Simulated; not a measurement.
## BaTiO3: computed property card

BaTiO3 (cubic perovskite, Pm-3m), a = 3.935 Å, b = 3.935 Å, c = 3.935 Å, α = 90.00°, β = 90.00°, γ = 90.00°.

Space group Pm-3m (No. 221), cubic perovskite; conventional cell a = 3.9351 Å, b = 3.9351 Å, c = 3.9351 Å, α = 90.00°, β = 90.00°, γ = 90.00°.

Method: LDA (plane waves, PAW). Geometry: relaxed at this level of theory. Other levels are named where they apply.

Cell and energy:

```yaml
volume_per_atom: 12.19 Å³
density: 6.35 g/cm³
Formation energy from the elements (no fitted shifts): -3.33 eV/atom
```

Electronic structure:

```yaml
band_gap: 1.83 eV (indirect)
valence_band_maximum: at R
conduction_band_minimum: at Γ
smallest_direct_gap_on_the_standard_path: 1.87 eV
Electron effective mass, band 1 of 3 at the edge: 6.9 along [100], 0.85 along [110], 0.65 along [111] (mₑ)
Electron effective mass, band 2 of 3 at the edge: 0.38 along [100], 0.61 along [110], 0.51 along [111] (mₑ)
Electron effective mass, band 3 of 3 at the edge: 0.38 along [100], 0.38 along [110], 0.51 along [111] (mₑ)
```

Mechanics:

```yaml
Bulk modulus (Birch–Murnaghan fit): 195 GPa
Pressure derivative B′: 4.5
Elastic constants (relaxed ions, GPa): C11 = 349, C12 = 119, C44 = 132
mechanical_stability: stable (all eigenvalues of C positive)
hill_bulk_and_shear_moduli: 195 and 125 GPa
Young's modulus: 309 GPa
Poisson's ratio: 0.24
debye_temperature_from_the_elastic_constants: 636 K
```

Dielectric response:

```yaml
Electronic dielectric constant ε∞ (DFPT): 6.72
Born charges (a third of the trace): Ba +2.78, Ti +7.35, O -3.38 e
```

Phonons:

```yaml
Highest zone-centre frequency (without LO–TO term): 480 cm^-1
zone_centre_stability: unstable, softest mode 154i cm⁻¹
dynamical_stability_on_the_path: unstable, down to 158i cm⁻¹
```

Measured values beside these (the calculation is for a static lattice, so differences also hold thermal and zero-point effects unless the basis says static lattice):

| quantity | measured | LDA | basis and source |
|---|---|---|---|
| gap (eV) | 3.20 | 1.83 (no spin–orbit coupling) | temperature not stated; as given in Yu-ichiro Matsushita, Kazuma Nakamura, Atsushi Oshiyama, Physical Review B (2011), arXiv:1104.2769 |
| a (Å) | 4.001 | 3.935 | high temperature; as given in Yubo Zhang, Jianwei Sun, John P. Perdew et al., Physical review. B. (2017), arXiv:1702.04817 |
| B₀ (GPa) | 162 | 195 | temperature not stated; as given in Yu-ichiro Matsushita, Kazuma Nakamura, Atsushi Oshiyama, Physical Review B (2011), arXiv:1104.2769 |
| ε∞ | 5.40 | 6.72 | temperature not stated; as given in arXiv:cond-mat/9706294 |

This is a known high-temperature phase of the composition, computed here at zero pressure and temperature. The cell was relaxed with LDA under the symmetry of its start. The run is not spin-polarised. The references are the lowest solids computed at this level, not always the standard phases (solids in place of the gases). Spin–orbit coupling is left out wherever it is not named.

Potentials: the earlier of the program's two PAW sets. The files were generated under PBE; for other functionals the program regenerates the frozen cores, and for LDA and PBEsol the local potential too.
